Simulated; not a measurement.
A gate insulator needs a high permittivity, so that it can be thick, and a wide gap, so that electrons tunnel poorly.

The reference row is α-quartz SiO2. Target: an equivalent oxide thickness (EOT) of 1.2 nm, defined with 3.9 for SiO2. Assumed for all rows: a barrier of 0.5 times the gap and a tunnelling mass of 0.3 mₑ.

Where the numbers come from: gap: HSE06, on its own or a semilocal cell; ε₀, ε∞: r²SCAN, linear response, mean over directions (which differ by under 30 %). Cells of the HSE06 gaps: its own cell for CdF2, CsI, BaF2, RbCl, SrCl2, SrO; the r²SCAN cell for α-quartz SiO2.

Spin–orbit coupling is left out unless named; in separate runs it moves the gap by CsI −0.23 eV (r²SCAN); it moves the gap of CdF2, BaF2, RbCl, SrCl2, SrO by under 0.05 eV.

Model: thickness t = EOT × ε₀/3.9; decay constant k = 5.123 nm⁻¹ × √(m φ/eV); attenuation 2kt/ln 10 = 0.8686 k t decades.

```tsv
crystal	E_g (eV)	ε₀ (static)	ε∞	measured gap (eV)	thickness (nm)	decay constant (1/nm)	attenuation (decades)
CdF2 (fluorite)	5.14	7.90	2.65	7.80	2.431	4.498	9.50
α-quartz SiO2, reference	7.78	4.47	2.38	–	1.375	5.534	6.61
CsI (CsCl type)	4.73	7.05	3.09	6.20	(withheld)	(withheld)	(withheld)
BaF2 (fluorite)	8.74	7.69	2.27	10.50	2.366	5.866	12.1
RbCl (rock salt)	6.18	4.83	2.24	8.50	(withheld)	(withheld)	(withheld)
SrCl2 (fluorite)	6.57	7.33	2.77	7.50	2.255	5.086	9.96
SrO (rock salt)	4.79	17.0	3.52	–	5.231	4.342	19.7
```

Task: Fill in the missing entries.

Result: 
- RbCl: t = 1.2 × 4.83/3.9 = 1.486 nm; k = 5.123 × √(0.3 × 0.5 × 6.18) = 4.932 1/nm; attenuation: 0.8686 × 4.932 × 1.486 = 6.37 decades.
- CsI: t = 1.2 × 7.05/3.9 = 2.169 nm; k = 5.123 × √(0.3 × 0.5 × 4.73) = 4.315 1/nm; attenuation: 0.8686 × 4.315 × 2.169 = 8.13 decades.

By attenuation (highest first): SrO (19.7 ± 2.8), BaF2 (12.1 ± 1.7) ≈ SrCl2 (9.96 ± 1.4) ≈ CdF2 (9.50 ± 1.4) ≈ CsI (8.13 ± 1.2) ≈ α-quartz SiO2 (6.61 ± 0.95) ≈ RbCl (6.37 ± 0.92). The ± follows from allowances picked for this note (gap 24 %, the root-mean-square miss of the measured rows, ε₀ 8 %), carried to first order and added in quadrature; ≈ joins neighbours closer than their two ± added in quadrature. At the edge of that rule, so that a last digit could turn the call: BaF2 and SrCl2; α-quartz SiO2 and CsI. On this figure 4 of 6 candidates do clearly better than the reference.

Gap, computed minus measured: CdF2 −2.66 eV, CsI −1.47 eV, BaF2 −1.76 eV, RbCl −2.32 eV, SrCl2 −0.93 eV.

Real barriers are band offsets to the channel, which are not computed here, and gate films are mostly amorphous or polycrystalline. Soft polar modes that raise ε₀ also scatter channel carriers. HSE06 gaps come from coarse meshes and special points. Where several phases of a formula are at hand, those over 0.1 eV/atom above the lowest were not drawn (by r²SCAN where it compared them, else by the largest value; a layered or molecular lowest phase counts only with a dispersion term); other phases could lie lower still. Crystals of Pb, Bi, Tl or Hg, those whose gap spin–orbit coupling moves by over 0.3 eV, and those of Te, I or Sb with no such test at hand were not drawn. Rows were sampled with a lean to familiar crystals, related or not, whatever their agreement with measurement; tables with many equal figures were not kept. Limits of the draw: gap over 3.5 eV, ε₀ under 150; for ε, a gap over 0.5 eV at its level, values under 300, no layered crystals; no unfamiliar magnets, and cubic perovskites only if shown or known to be stable. As a rule kept out of such tables: 4f compounds, open-shell compounds run without a Hubbard term, cells found unstable in the tests at hand, cells close to a higher symmetry, and runs set to a pressure or over 12 % in volume from the crystal's fullest run. A dash marks a value that is not given here.

A measured value of the kinds listed is shown where the reference table holds a checked lead value of that kind for the structure, not marked there as doubtful, approximate or recalled, whatever its agreement with ours; values from the Materials Project, the COD, web pages and sources after 2024 are not used, and direct gaps only where our runs find the gap direct. Sources of the measured entries: CdF2 gap (indirect W–Γ; temperature not stated), as given in Cappellini et al. 2013, arXiv:1302.2571. CsI gap (temperature not stated), RbCl gap (temperature not stated), as given in arXiv:cond-mat/9809176. BaF2 gap (temperature not stated), SrCl2 gap (temperature not stated), as given in Aguado et al. 1999, arXiv:cond-mat/9901145. Differences from them hold thermal and zero-point effects unless the basis says static lattice.
